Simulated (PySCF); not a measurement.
# CO2 (carbon dioxide): PBE0/STO-3G

What is the vertical singlet–triplet gap of CO2 (carbon dioxide) at PBE0/STO-3G? The job is set up through a Python script.

The results are computed with PySCF 2.14.0.

7 further runs of the same task are left out: 7 set aside as unsound or not needed.

### 1 The system as given

The species is CO2 (3 atoms), meant as a singlet with charge 0. SMILES: `O=C=O`. The coordinates come from a PBE0-D4/def2-TZVP relaxation.

Bond lengths: O1–C2 1.157 Å, C2–O3 1.157 Å. Angles: O1–C2–O3 180.0°.

### 2 The energy at PBE0/STO-3G

File run.py:

```python
from pyscf import gto, dft

mol = gto.M(
    atom='''
O      0.702260    -2.063392     0.166731
C      0.000227     0.000094     0.000132
O     -0.702506     2.063297    -0.166844
''',
    charge=0,
    max_memory=1860,
    basis='sto-3g',
    verbose=3,
    unit='bohr',
)

ks = dft.RKS(mol, xc='pbe0')
ks.conv_tol = 1e-10
ks.grids.level = 5
ks.kernel()
if not ks.converged:
    ks = ks.newton().run(ks.mo_coeff, ks.mo_occ)

energy = ks.e_tot
print('E(%s) = %.9f' % ('PBE0', energy))
```

Launch:

```bash
$ OMP_NUM_THREADS=1 python run.py
```

Standard output:

```text
converged SCF energy = -185.804710042446
E(PBE0) = -185.804710042
```

Run time: 1.4 s. Hardware: 1 thread of Arm Neoverse V2, shared host; peak memory 0.18 GiB.

### 3 The triplet at the same level

File input.py:

```python
from pyscf import gto, dft

mol = gto.M(
    atom='O 0.371620 -1.091900 0.088230; C 0.000120 0.000050 0.000070; O -0.371750 1.091850 -0.088290',
    spin=2,
    verbose=4,
    max_memory=1860,
    basis='sto-3g',
)

ks = dft.UKS(mol, xc='pbe0')
ks.grids.level = 5
ks.conv_tol = 1e-10
ks.kernel()
if not ks.converged:
    ks = ks.newton().run(ks.mo_coeff, ks.mo_occ)

energy = ks.e_tot
print('E(%s) = %.9f' % ('PBE0', energy))
```

Launch:

```bash
$ OMP_NUM_THREADS=1 python input.py
```

Standard output:

```text
PySCF version 2.14.0

[INPUT] num. atoms = 3
[INPUT] num. electrons = 22
[INPUT] charge = 0
[INPUT] spin (= nelec alpha-beta = 2S) = 2
[INPUT] symmetry False subgroup None
[INPUT] Mole.unit = angstrom
[INPUT] Symbol           X                Y                Z      unit          X                Y                Z       unit  Magmom
[INPUT]  1 O      0.371620000000  -1.091900000000   0.088230000000 AA    0.702260022411  -2.063391955413   0.166730535970 Bohr   0.0
[INPUT]  2 C      0.000120000000   0.000050000000   0.000070000000 AA    0.000226767135   0.000094486306   0.000132280829 Bohr   0.0
[INPUT]  3 O     -0.371750000000   1.091850000000  -0.088290000000 AA   -0.702505686807   2.063297469106  -0.166843919538 Bohr   0.0

nuclear repulsion = 58.5547118769778
number of shells = 9
number of NR pGTOs = 45
number of NR cGTOs = 15
basis = sto-3g
ecp = {}

******** <class 'pyscf.dft.uks.UKS'> ********
method = UKS
initial guess = minao
damping factor = 0
level_shift factor = 0
DIIS = <class 'pyscf.scf.diis.CDIIS'>
diis_start_cycle = 1
diis_space = 8
diis_damp = 0
SCF conv_tol = 1e-10
SCF conv_tol_grad = None
SCF max_cycles = 50
direct_scf = True
direct_scf_tol = 1e-13
number electrons alpha = 12  beta = 10
XC library pyscf.dft.libxc version 7.0.0
    S. Lehtola, C. Steigemann, M. J.T. Oliveira, and M. A.L. Marques.,  SoftwareX 7, 1–5 (2018)
XC functionals = pbe0
radial grids:
    Treutler-Ahlrichs [JCP 102, 346 (1995); DOI:10.1063/1.469408] (M4) radial grids

becke partition: Becke, JCP 88, 2547 (1988); DOI:10.1063/1.454033
pruning grids: <function nwchem_prune>
grids dens level: 5
symmetrized grids: False
atomic radii adjust function: <function treutler_atomic_radii_adjust>
small_rho_cutoff = 0
Set gradient conv threshold to 1e-05
tot grids = 128936
init E= -186.50945036998

[... the frontier-level lines of each cycle are left out ...]



cycle= 1 E= -185.485157295061  delta_E= 1.02  |g|= 0.287  |ddm|= 2.33


cycle= 2 E= -185.489672347916  delta_E= -0.00452  |g|= 0.304  |ddm|= 0.728


cycle= 3 E= -185.541249797042  delta_E= -0.0516  |g|= 0.00798  |ddm|= 0.352


cycle= 4 E= -185.541382245709  delta_E= -0.000132  |g|= 0.00236  |ddm|= 0.0323


cycle= 5 E= -185.541412797443  delta_E= -3.06e-05  |g|= 0.0011  |ddm|= 0.0208


cycle= 6 E= -185.541428261555  delta_E= -1.55e-05  |g|= 0.000629  |ddm|= 0.0212


cycle= 7 E= -185.541430336505  delta_E= -2.07e-06  |g|= 0.000618  |ddm|= 0.00623


cycle= 8 E= -185.541431776056  delta_E= -1.44e-06  |g|= 6.49e-05  |ddm|= 0.00805


cycle= 9 E= -185.541431811707  delta_E= -3.57e-08  |g|= 5.16e-06  |ddm|= 0.00147


cycle= 10 E= -185.54143181177  delta_E= -6.31e-11  |g|= 4.61e-07  |ddm|= 3.44e-05


Extra cycle  E= -185.541431811771  delta_E= -4.55e-13  |g|= 1.47e-07  |ddm|= 1.48e-06
converged SCF energy = -185.541431811771  <S^2> = 2.0010447  2S+1 = 3.0006964
E(PBE0) = -185.541431812
```

Wall time 2.2 s (1 thread of Arm Neoverse V2, shared host); peak memory 0.18 GiB.

### 4 Summary of results

At PBE0/STO-3G:

| quantity | value |
| --- | --- |
| singlet: total energy | -185.80471 Eh |
| singlet: dipole moment | 0.00 D |
| singlet: HOMO energy | -6.96 eV |
| singlet: LUMO energy | 4.15 eV |
| singlet: HOMO–LUMO gap | 11.11 eV |
| triplet: total energy | -185.54143 Eh |
| triplet: dipole moment | 0.00 D |
| triplet: HOMO energy (highest over α and β) | 0.49 eV |
| triplet: ⟨S²⟩ | 2.001 |
| vertical energy of the triplet above the singlet | 7.164 eV |

**Reading.** At this shape the triplet lies 7.16 eV (691 kJ/mol) above the singlet. In a minimal basis such a difference can be off by several eV, whatever the method. Mulliken charges (triplet) run from -0.06 on O1 to +0.13 on C2; they depend strongly on the basis.
